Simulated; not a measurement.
# SiSO (singlet): correlated methods under varied settings at a displaced geometry (v1)

Aim: run SiSO (singlet) at one geometry under a spread of methods and options, and see what each costs and gives.

The runs use an electronic-structure code, Gaussian basis; the settings change from run to run.

15 further runs of the same task are left out: 6 for a known fault of the program, 2 that didn't finish, 7 set aside as unsound or not needed.

### Step 1. The geometry

The geometry is a PBE0/def2-TZVP stationary point (not a proven minimum) with its atoms shifted at random (size 0.040 Å).

3 atoms, charge 0, spin multiplicity 1.

Atoms are counted from 1 here; the program's logs count them from 0.

Bond lengths: O1–Si2 1.518 Å, Si2–S3 1.959 Å. Angles: O1–Si2–S3 177.3°.

### Step 2. CISDT/STO-3G

Contents of in.yaml:

```yaml
crystal:
  periodic: [false, false, false]
  atoms:
    - {symbol: O, position_ang: [-0.015433, -0.009008, 1.664640]}
    - {symbol: Si, position_ang: [-0.016266, -0.025151, 0.146487]}
    - {symbol: S, position_ang: [0.031698, 0.034159, -1.811127]}
basis:
  gaussian: {orbitals: STO-3G}
correlation: {active_space: {ras: {orbitals: [8, 0, 4], electrons: 16, max_holes: 3, max_particles: 3}, fixed_orbitals: true}}
```

Run with:

```sh
dft run in.yaml --threads 1 --pin off --events-out ev --progress --plain --max-ram 2393MiB
```

Output:

```text
Functional definition: HF
  name "HF"
  cite "Fock, Z. Phys. 61, 126 (1930) doi:10.1007/BF01340294"
  parent pbe
  exchange = exact_x
  correlation = 0
261 factors; integrals over basis functions are off by at most 2.9e-5 eV
mean field evaluation 1: about -20471.5167 eV, gradient 3.8e1 eV
mean field evaluation 2: about -20471.5361 eV, gradient 3.8e1 eV
mean field evaluation 4: about -20477.0975 eV, gradient 7.1e0 eV
mean field evaluation 8: about -20477.3198 eV, gradient 9.5e-5 eV
mean field evaluation 16: about -20476.5683 eV, gradient 8.6e0 eV
mean field -20477.31797309 eV, -752.5275554864 hartree, gradient 7.8e-6 eV, S^2 0.000000; 2 other end points of the search recorded, 0 dependent functions left out
reference -20477.31797309 eV, -752.5275554864 hartree; 19, 19 occupied and 4, 4 virtual orbitals, 261 factors
state -20482.07086846 eV, -752.7022211697 hartree
Total energy: -20482.07086846 eV, -752.7022211697 hartree
```

It took 1.1 s on 1 thread of AMD EPYC, shared host.

From the report: 6,361 determinants.

### Step 3. BCCD(T) on RHF/def2-SVP

Contents of in.yaml:

```yaml
crystal:
  periodic: [false, false, false]
  atoms:
    - {symbol: O, position_ang: [-0.015433, -0.009008, 1.664640]}
    - {symbol: Si, position_ang: [-0.016266, -0.025151, 0.146487]}
    - {symbol: S, position_ang: [0.031698, 0.034159, -1.811127]}
basis:
  gaussian: {orbitals: def2-SVP, point_charges: [{charge: -1.00, position_ang: [4.733, 0.168, 0.860]}]}
magnetization: {spin_polarized: false}
correlation: {method: bccd_t, electrons: valence}
scf: {omitted_lower_state_checks: [cluster_reference]}
```

Same command.

Output (excerpt; [...] marks lines left out):

```text
Functional definition: HF
  name "HF"
  cite "Fock, Z. Phys. 61, 126 (1930) doi:10.1007/BF01340294"
  parent pbe
[...]
452 factors; integrals over basis functions are off by at most 8.5e-4 eV
[...]
mean field -20709.42760020 eV, -761.0574269533 hartree, gradient 4.0e-6 eV, S^2 0.000000; 0 other end points of the search recorded, 0 dependent functions left out
11 core orbitals not correlated: weight in the atoms' cores, before any rotation towards them, 1.000 or more for the frozen orbitals, at most 0.000 for the correlated occupied ones
reference -20709.42760020 eV, -761.0574269533 hartree; 8, 8 occupied and 31, 31 virtual orbitals, 452 factors
second order -10.87892993 eV of doubles, -0.00000000 eV of singles
cycle   1  -10.55371377 eV  change    3.3e-1 eV  update   1.4e-1
[...]
cycle  11  -11.06902041 eV  change    1.1e-5 eV  update   7.0e-6
perturbative correction -0.56686292 eV, -0.0208318280 hartree
Total energy: -20721.06348353 eV, -761.4850377785 hartree
Checks for a lower state left out: cluster_reference
```

It took 2 s on 1 thread of AMD EPYC, shared host.

From the report: correlation -11.6359 eV; largest double amplitude 0.05.

### Step 4. HF/6-31G*

Contents of in.yaml:

```yaml
crystal:
  periodic: [false, false, false]
  atoms:
    - {symbol: O, position_ang: [-0.015433, -0.009008, 1.664640]}
    - {symbol: Si, position_ang: [-0.016266, -0.025151, 0.146487]}
    - {symbol: S, position_ang: [0.031698, 0.034159, -1.811127]}
basis:
  gaussian: {orbitals: "6-31G*"}
magnetization: {spin_polarized: true, initial_magnetization: 0}
hamiltonian: {xc: hf}
output: {orbitals: {seedname: orbitals}}
```

Same command.

Output:

```text
Functional definition: HF
  name "HF"
  cite "Fock, Z. Phys. 61, 126 (1930) doi:10.1007/BF01340294"
  parent pbe
  exchange = exact_x
  correlation = 0
458 factors; integrals over basis functions are off by at most 1.2e-3 eV
mean field evaluation 1: about -20712.0690 eV, gradient 3.0e1 eV
mean field evaluation 2: about -20712.1011 eV, gradient 3.0e1 eV
mean field evaluation 4: about -20715.8586 eV, gradient 2.2e0 eV
mean field evaluation 8: about -20715.9006 eV, gradient 1.9e-1 eV
mean field evaluation 16: about -20707.2813 eV, gradient 3.3e1 eV
mean field -20715.90132896 eV, -761.2953320970 hartree, gradient 1.7e-5 eV, S^2 0.000000; 0 other end points of the search recorded, 0 dependent functions left out
reference -20715.90132896 eV, -761.2953320970 hartree; 19, 19 occupied and 34, 34 virtual orbitals, 458 factors
Total energy: -20715.90132896 eV, -761.2953320970 hartree
```

Run time: 1.9 s. Hardware: 1 thread of AMD EPYC, shared host.

From the report: ⟨S²⟩ of the determinant 0.000 (pure singlet: 0.00).

### Step 5. BCCD(T) on RHF/cc-pVDZ

Contents of in.yaml:

```yaml
crystal:
  periodic: [false, false, false]
  atoms:
    - {symbol: O, position_ang: [-0.015433, -0.009008, 1.664640]}
    - {symbol: Si, position_ang: [-0.016266, -0.025151, 0.146487]}
    - {symbol: S, position_ang: [0.031698, 0.034159, -1.811127]}
basis:
  gaussian: {orbitals: cc-pVDZ}
magnetization: {spin_polarized: false}
correlation: {method: bccd_t, electrons: valence}
```

Launched as before.

Output (excerpt; [...] marks lines left out):

```text
Functional definition: HF
  name "HF"
  cite "Fock, Z. Phys. 61, 126 (1930) doi:10.1007/BF01340294"
  parent pbe
[...]
506 factors; integrals over basis functions are off by at most 7.4e-4 eV
[...]
mean field -20717.00092316 eV, -761.3357414386 hartree, gradient 2.4e-6 eV, S^2 0.000000; 0 other end points of the search recorded, 0 dependent functions left out
11 core orbitals not correlated: weight in the atoms' cores, before any rotation towards them, 1.000 or more for the frozen orbitals, at most 0.000 for the correlated occupied ones
reference -20717.00092316 eV, -761.3357414386 hartree; 8, 8 occupied and 31, 31 virtual orbitals, 506 factors
second order -11.02101651 eV of doubles, -0.00000000 eV of singles
cycle   1  -10.66382860 eV  change    3.6e-1 eV  update   1.4e-1
[...]
cycle  10  -11.18603379 eV  change   -1.9e-5 eV  update   1.3e-5
perturbative correction -0.56907208 eV, -0.0209130131 hartree
Total energy: -20728.75602902 eV, -761.7677336112 hartree
```

It took 2.6 s on 1 thread of AMD EPYC, shared host.

From the report: correlation -11.7551 eV; largest double amplitude 0.05.

### Step 6. CCSDT/6-31G

in.yaml: that of step 5 with these lines changed.

```diff
@@ -7,4 +7,5 @@
 basis:
-  gaussian: {orbitals: cc-pVDZ}
-magnetization: {spin_polarized: false}
-correlation: {method: bccd_t, electrons: valence}
+  gaussian: {orbitals: 6-31G}
+magnetization: {spin_polarized: true, initial_magnetization: 0}
+hamiltonian: {xc: {name: PBE0}}
+correlation: {method: ccsdt, electrons: outside_noble_gas, diis_vectors: 1}
```

The command is unchanged.

Output (excerpt; [...] marks lines left out):

```text
Functional definition: PBE0
  name "PBE0"
  cite "Adamo & Barone, J. Chem. Phys. 110, 6158 (1999) doi:10.1063/1.478522"
  cite "Perdew, Burke & Ernzerhof, Phys. Rev. Lett. 77, 3865 (1996) doi:10.1103/PhysRevLett.77.3865"
  parent pbe
[...]
649 factors; integrals over basis functions are off by at most 4.5e-8 eV
[...]
mean field -20747.06839833 eV, -762.4407007705 hartree, gradient 1.9e-6 eV, S^2 0.000000; 0 other end points of the search recorded, 0 dependent functions left out
11 core orbitals not correlated: weight in the atoms' cores, before any rotation towards them, 1.000 or more for the frozen orbitals, at most 0.000 for the correlated occupied ones
reference -20711.79106006 eV, -761.1442825010 hartree; 8, 8 occupied and 16, 16 virtual orbitals, 649 factors
second order -7.90652482 eV of doubles, -0.45773531 eV of singles
cycle   1  -6.28484840 eV  change     2.0e0 eV  update   2.6e-1
[...]
cycle  31  -7.66424337 eV  change    8.1e-7 eV  update   7.5e-7
Total energy: -20719.45530343 eV, -761.4259382499 hartree
```

It took 19 s on 1 thread of AMD EPYC, shared host.

From the report: ⟨S²⟩ of the determinant 0.000 (pure singlet: 0.00); correlation -7.6642 eV; T1 0.010; largest double amplitude 0.07. The orbitals are Kohn-Sham ones, so correlation energy and T1 don't compare with those on Hartree-Fock orbitals.

### Step 7. NEVPT2(2,7)/cc-pVDZ

Contents of in.yaml:

```yaml
crystal:
  periodic: [false, false, false]
  atoms:
    - {symbol: O, position_ang: [-0.015433, -0.009008, 1.664640]}
    - {symbol: Si, position_ang: [-0.016266, -0.025151, 0.146487]}
    - {symbol: S, position_ang: [0.031698, 0.034159, -1.811127]}
basis:
  gaussian: {orbitals: cc-pVDZ}
correlation: {method: sc_nevpt2, electrons: outside_noble_gas, active_space: {window: {electrons: 2, orbitals: 7}}}
accuracy: high
scf: {lower_state_search: off}
output: {forces: true}
```

Same command.

Output (excerpt; [...] marks lines left out):

```text
Functional definition: HF
  name "HF"
  cite "Fock, Z. Phys. 61, 126 (1930) doi:10.1007/BF01340294"
  parent pbe
[...]
975 factors; integrals over basis functions are off by at most 3.8e-9 eV
[...]
mean field -20717.00105950 eV, -761.3357464488 hartree, gradient 7.5e-8 eV, S^2 0.000000; 0 other end points of the search recorded, 0 dependent functions left out
reference -20717.00105950 eV, -761.3357464488 hartree; 19, 19 occupied and 31, 31 virtual orbitals, 975 factors
state -20717.59544618 eV, -761.3575897564 hartree
state -20717.59544618 eV, -761.3575897564 hartree; corrected -20727.57540317 eV, -761.7243464113 hartree
[...]
Total energy: -20727.57540317 eV, -761.7243464113 hartree
Atom 0 at    -0.015433    -0.009008     1.664640 Å, force     0.091913     0.162142     1.228400 eV/Å
Atom 1 at    -0.016266    -0.025151     0.146487 Å, force    -0.154555    -0.267721    -1.559592 eV/Å
Atom 2 at     0.031698     0.034159    -1.811127 Å, force     0.062642     0.105579     0.331192 eV/Å
Dipole moment:     0.011430     0.016910    -0.181335 e Å
Checks for a lower state left out: stability, starts, cluster_reference, orbital_swaps, neighbouring_geometries, increment
```

Run time: 28 s. Hardware: 1 thread of AMD EPYC, shared host.

From the report: 37 determinants; active occupations 1.96, 0.02, 0.01, 0.01, 0.00, 0.00, 0.00.

### Step 8. All runs side by side

| level | correlated | functions | energy (eV) | time |
| --- | --- | --- | --- | --- |
| CISDT/STO-3G | valence | 23 | -20482.0709 | 1.1 s |
| BCCD(T) on RHF/def2-SVP (beside a point charge) | valence | 50 | -20721.0635 | 2 s |
| HF/6-31G* |  | 53 | -20715.9013 | 1.9 s |
| BCCD(T) on RHF/cc-pVDZ | valence | 50 | -20728.7560 | 2.6 s |
| CCSDT/6-31G (on PBE0 orbitals) | outside noble gas | 35 | -20719.4553 | 19 s |
| NEVPT2(2,7)/cc-pVDZ | outside noble gas | 50 | -20727.5754 | 28 s |

### Step 9. What came out

```
quantity                      value
    runs                          6
quickest        CISDT/STO-3G, 1.1 s
 slowest  NEVPT2(2,7)/cc-pVDZ, 28 s
```

Total energies in different bases, with other cores or another treatment of relativity can't be set against each other. NEVPT2(2,7)/cc-pVDZ took 25 times as long as CISDT/STO-3G; the jobs differ in more than the method.
